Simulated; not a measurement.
# AlNH (quartet): one geometry, many settings at distance Al1–H3 = 1.428 Å, part 2 of 2

Gaussian basis; the settings change from run to run.

## 9. CCSD on UHF/6-31G

Input file in.yaml:

```yaml
crystal:
  periodic: [false, false, false]
  atoms:
    - {symbol: Al, position_ang: [0.000000, -0.100794, 0.619556]}
    - {symbol: N, position_ang: [0.000000, 0.111394, -1.287612]}
    - {symbol: H, position_ang: [0.000000, 1.150162, 1.308246]}
basis:
  gaussian: {orbitals: 6-31G}
magnetization: {spin_polarized: true, initial_magnetization: 3}
correlation: {method: ccsd, electrons: valence}
```

Run with:

```
> dft run in.yaml --threads 1 --pin off --events-out ev --progress --plain --max-ram 2393MiB
```

What it wrote:

```text
Functional definition: HF
  name "HF"
  cite "Fock, Z. Phys. 61, 126 (1930) doi:10.1007/BF01340294"
  parent pbe
  exchange = exact_x
  correlation = 0
302 factors; integrals over basis functions are off by at most 1.3e-4 eV
mean field evaluation 1: about -8075.2416 eV, gradient 7.7e0 eV
mean field evaluation 2: about -8075.2813 eV, gradient 7.6e0 eV
mean field evaluation 4: about -8076.0473 eV, gradient 1.4e0 eV
mean field evaluation 8: about -8076.1040 eV, gradient 2.4e-1 eV
mean field evaluation 16: about -8075.2426 eV, gradient 7.7e0 eV
mean field evaluation 32: about -8074.9655 eV, gradient 8.0e-4 eV
mean field evaluation 64: about -8075.3151 eV, gradient 3.4e0 eV
mean field evaluation 96: about -8070.0458 eV, gradient 1.2e1 eV
mean field evaluation 128: about -8074.9257 eV, gradient 1.4e0 eV
mean field evaluation 160: about -8074.6417 eV, gradient 1.4e-2 eV
mean field evaluation 192: about -8070.7574 eV, gradient 6.7e0 eV
mean field evaluation 224: about -8074.6416 eV, gradient 6.1e-2 eV
mean field evaluation 256: about -8074.9655 eV, gradient 2.1e-6 eV
mean field evaluation 288: about -8074.6485 eV, gradient 4.0e-1 eV
mean field evaluation 320: about -8073.1786 eV, gradient 7.3e0 eV
mean field evaluation 352: about -8071.3567 eV, gradient 7.9e-2 eV
mean field evaluation 384: about -8073.7330 eV, gradient 7.7e-3 eV
mean field evaluation 416: about -8071.9148 eV, gradient 9.0e-1 eV
mean field -8076.11256016 eV, -296.7916624003 hartree, gradient 4.1e-6 eV, S^2 3.771032; 11 other end points of the search recorded, 0 dependent functions left out
determinant -8076.11256016 eV, -296.7916624003 hartree, with singles and doubles -8078.71015267 eV, -296.8871221640 hartree
determinant -8074.96546655 eV, -296.7495074877 hartree, with singles and doubles -8077.75815571 eV, -296.8521369212 hartree
determinant -8074.64174446 eV, -296.7376109202 hartree, with singles and doubles -8077.34513127 eV, -296.8369585532 hartree
determinant -8073.73302066 eV, -296.7042159366 hartree, with singles and doubles -8076.64093665 eV, -296.8110798779 hartree
6 core orbitals not correlated: weight in the atoms' cores, before any rotation towards them, 1.000 or more for the frozen orbitals, at most 0.000 for the correlated occupied ones
reference -8076.11256016 eV, -296.7916624003 hartree; 6, 3 occupied and 12, 15 virtual orbitals, 302 factors
second order -2.05982787 eV of doubles, -0.00000000 eV of singles
cycle   1  -2.59793502 eV  change   -3.4e-4 eV  update   2.0e-3
cycle   2  -2.59864375 eV  change   -7.1e-4 eV  update   1.8e-3
cycle   3  -2.59896622 eV  change   -3.2e-4 eV  update   1.2e-3
cycle   4  -2.59912920 eV  change   -1.6e-4 eV  update   7.2e-4
cycle   5  -2.59956547 eV  change   -4.4e-4 eV  update   3.5e-4
cycle   6  -2.59965697 eV  change   -9.1e-5 eV  update   2.1e-4
cycle   7  -2.59937062 eV  change    2.9e-4 eV  update   8.2e-5
cycle   8  -2.59933912 eV  change    3.1e-5 eV  update   2.4e-5
cycle   9  -2.59935255 eV  change   -1.3e-5 eV  update   1.3e-5
cycle  10  -2.59936057 eV  change   -8.0e-6 eV  update   5.0e-6
Total energy: -8078.71192073 eV, -296.8871871394 hartree
```

It took 0.6 s on 1 thread of Intel Xeon 6975P-C, shared host.

From the report: ⟨S²⟩ of the determinant 3.771 (pure quartet: 3.75); correlation -2.5994 eV; T1 0.023; largest double amplitude 0.04.

## 10. CCSDT(Q)/B on UHF/STO-3G

Changes to in.yaml since step 9:

```diff
@@ -7,4 +7,4 @@
 basis:
-  gaussian: {orbitals: 6-31G}
+  gaussian: {orbitals: STO-3G}
 magnetization: {spin_polarized: true, initial_magnetization: 3}
-correlation: {method: ccsd, electrons: valence}
+correlation: {method: ccsdt_q_b, electrons: valence}
```

The command is unchanged.

What it wrote:

```text
Functional definition: HF
  name "HF"
  cite "Fock, Z. Phys. 61, 126 (1930) doi:10.1007/BF01340294"
  parent pbe
  exchange = exact_x
  correlation = 0
243 factors; integrals over basis functions are off by at most 2.4e-8 eV
mean field evaluation 1: about -7978.4242 eV, gradient 8.5e0 eV
mean field evaluation 2: about -7978.4415 eV, gradient 8.5e0 eV
mean field evaluation 4: about -7979.4576 eV, gradient 1.1e0 eV
mean field evaluation 8: about -7979.4963 eV, gradient 1.1e-2 eV
mean field evaluation 16: about -7979.4792 eV, gradient 4.1e-1 eV
mean field evaluation 32: about -7977.0254 eV, gradient 2.9e-4 eV
mean field evaluation 64: about -7976.7294 eV, gradient 5.7e-1 eV
mean field -7979.49632478 eV, -293.2410812387 hartree, gradient 2.1e-6 eV, S^2 3.781842; 2 other end points of the search recorded, 0 dependent functions left out
determinant -7979.49632478 eV, -293.2410812387 hartree, with singles and doubles -7980.59951090 eV, -293.2816225810 hartree
determinant -7977.02540712 eV, -293.1502766896 hartree, with singles and doubles -7978.23452344 eV, -293.1947108950 hartree
determinant -7976.72265594 eV, -293.1391507889 hartree, with singles and doubles -7977.79662841 eV, -293.1786185493 hartree
6 core orbitals not correlated: weight in the atoms' cores, before any rotation towards them, 1.000 or more for the frozen orbitals, at most 0.000 for the correlated occupied ones
reference -7979.49632478 eV, -293.2410812387 hartree; 6, 3 occupied and 3, 6 virtual orbitals, 243 factors
second order -0.69119847 eV of doubles, -0.00000000 eV of singles
cycle   1  -0.90980168 eV  change   -2.2e-1 eV  update   5.3e-2
cycle   2  -1.09088207 eV  change   -1.8e-1 eV  update   2.8e-2
cycle   3  -1.12627688 eV  change   -3.5e-2 eV  update   1.2e-2
cycle   4  -1.13472088 eV  change   -8.4e-3 eV  update   5.6e-3
cycle   5  -1.13681065 eV  change   -2.1e-3 eV  update   2.5e-3
cycle   6  -1.13785623 eV  change   -1.0e-3 eV  update   1.3e-3
cycle   7  -1.13731670 eV  change    5.4e-4 eV  update   6.1e-4
cycle   8  -1.13754119 eV  change   -2.2e-4 eV  update   3.7e-4
cycle   9  -1.13772668 eV  change   -1.9e-4 eV  update   2.2e-4
cycle  10  -1.13761290 eV  change    1.1e-4 eV  update   1.1e-4
cycle  11  -1.13757999 eV  change    3.3e-5 eV  update   6.5e-5
cycle  12  -1.13755692 eV  change    2.3e-5 eV  update   3.2e-5
cycle  13  -1.13758071 eV  change   -2.4e-5 eV  update   1.6e-5
cycle  14  -1.13759368 eV  change   -1.3e-5 eV  update   7.8e-6
cycle  15  -1.13759033 eV  change    3.3e-6 eV  update   4.5e-6
cycle  16  -1.13758687 eV  change    3.5e-6 eV  update   2.2e-6
cycle  17  -1.13758630 eV  change    5.7e-7 eV  update   1.1e-6
cycle  18  -1.13758695 eV  change   -6.5e-7 eV  update   6.9e-7
cycle  19  -1.13758743 eV  change   -4.8e-7 eV  update   2.5e-7
perturbative correction -0.00002045 eV, -0.0000007514 hartree
Total energy: -7980.63393265 eV, -293.2828875570 hartree
```

Run time: 1 s. Hardware: 1 thread of Intel Xeon 6975P-C, shared host.

From the report: ⟨S²⟩ of the determinant 3.782 (pure quartet: 3.75); correlation -1.1376 eV; T1 0.016; largest double amplitude 0.06.

## 11. The runs in one table

Where basis and cores are those of an earlier FCI/6-31G run (-8078.7788 eV), and the state is the same kind, the miss against it is given.

| level | correlated | functions | energy (eV) | from FCI (meV) | time |
| --- | --- | --- | --- | --- | --- |
| NEVPT2(3,8)/6-31G | outside noble gas | 24 | -8078.1523 | 626.4 | 0.33 s |
| CASCI(5,6)/6-31G* (excited root 1 of an average) |  | 36 | -8074.7477 |  | 0.36 s |
| HF/def2-SVP |  | 37 | -8074.0396 |  | 0.3 s |
| BCCD(T)/6-31G (on PBE orbitals) | all | 24 | -8078.8729 |  | 2.1 s |
| MRCISD+Q(7,6)/cc-pVDZ (excited root 1 of an average) | outside noble gas | 37 | -8081.2638 |  | 2.1 s |
| HF/def2-mTZVP |  | 44 | -8078.0221 |  | 0.51 s |
| BCCD/def2-mTZVP (on r2SCAN orbitals) | outside noble gas | 44 | -8082.4273 |  | 4.2 s |
| CCSD on UHF/6-31G | valence | 24 | -8078.7119 | 66.8 | 0.6 s |
| CCSDT(Q)/B on UHF/STO-3G | valence | 15 | -7980.6339 |  | 1 s |

## 12. Results

This closing draws on all 2 parts.

```
quantity                                        value
    runs                                            9
quickest                           HF/def2-SVP, 0.3 s
 slowest  BCCD/def2-mTZVP (on r2SCAN orbitals), 4.2 s
```

What this shows: Total energies in different bases, with other cores or another treatment of relativity can't be set against each other. BCCD/def2-mTZVP (on r2SCAN orbitals) took 14 times as long as HF/def2-SVP; the jobs differ in more than the method. Among the correlated runs with a miss given, it spans +67 to +626 meV.
